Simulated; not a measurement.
**Enthalpy of formation of some intermetallic compounds**

Method: rVV10 in the unnamed code (PAW). References are measured values at room or unstated temperature, uncorrected unless marked, so that the deviations hold thermal and zero-point effects besides the level's error. The table is a random draw of 14 from 16 solids with such references.

Values in eV/atom.

```
solid                                                           reference   rVV10  deviation (eV/atom)
--------------------------------------------------------------  ---------  ------  -------------------
CsCl-type CoAl                                                     -0.537  -0.605               -0.068
CsCl-type CuZn                                                     -0.124  -0.083               +0.041
L1₂ (Cu3Au-type) Al3Sc                                             -0.451  -0.451                0.000
L1₂ (Cu3Au-type) Cu3Au                                             -0.074  -0.022               +0.052
L1₀ (CuAu-type) CuAu                                               -0.093  -0.031               +0.062
L1₀ (CuAu-type) TiAl                                                -0.38  -0.404               -0.024
CsCl-type NiAl                                                     -0.640  -0.648               -0.008
L1₀ (CuAu-type) FePt                                               -0.238  -0.178               +0.060
CsCl-type AuZn (cubic form, which distorts at low temperature)     -0.235  -0.186               +0.049
L1₂ (Cu3Au-type) Ni3Al                                             -0.420  -0.425               -0.005
antifluorite Mg2Ge                                                 -0.398  -0.250               +0.148
CsCl-type TiCo                                                     -0.428  -0.395               +0.033
CsCl-type RuAl                                                     -0.644  -0.634               +0.010
CsCl-type FeAl                                                     -0.260  -0.326               -0.066
```

Over these 14 solids the mean deviation is +0.020 eV/atom, the mean absolute deviation 0.045 eV/atom (median 0.045 eV/atom), and the worst case antifluorite Mg2Ge at +0.148 eV/atom; the value is above the reference in 8 of 14 cases. Over all 16, from unrounded values, the mean deviation is +0.018 eV/atom and the mean absolute deviation 0.042 eV/atom (median 0.037 eV/atom).

Spin–orbit coupling is left out, also for the solids with elements from indium on (L1₂ (Cu3Au-type) Cu3Au, L1₀ (CuAu-type) CuAu, L1₀ (CuAu-type) FePt, CsCl-type AuZn); its size isn't shown.

Formation is from the elements' reference phases, gases as molecules.

Differences are worked out from the printed values.

The solid named is at each level's own relaxed cell; a reference phase can be a single point on another level's cell. Caveats: symmetry holds this phase in the static calculation, where it need not be a minimum (CsCl-type AuZn). The unnamed code's density-functional and Hartree–Fock values are scalar-relativistic unless marked +SOC, with PAW data made under PBE.

Density-functional runs with spin start from parallel moments for L1₀ (CuAu-type) FePt, parallel moments for L1₂ (Cu3Au-type) Ni3Al. The value for CsCl-type FeAl is for a state without magnetic moments, though semilocal functionals usually give this compound a ferromagnetic ground state.

Not in this set, of the intermetallic compounds with a reference value in our tables and a result at some level: 151 for no value at rVV10 (not run, a failed fit, an unstable or unbound cell, or a value held back for tests); 67 for a reference of another kind, counted apart; 1 for a run that ended without the magnetic order (rVV10). These can be a level's best or worst cases. At least 24 more with a reference value are held back for tests. Solids without a released value at any level aren't counted. Sums of energies from LAMMPS, tight-binding programs and other DFT programs aren't taken. Layered and molecular crystals are counted apart.

References as tabulated in Wang et al. (2021), doi:10.1038/s41598-021-94550-5; Nepal et al. (2020), arXiv:2007.11150; Nepal et al. (2019), arXiv:1905.09348; Zope and Mishin (2003), arXiv:cond-mat/0306298.

The unnamed code is a quantum-chemistry and plane-wave program.
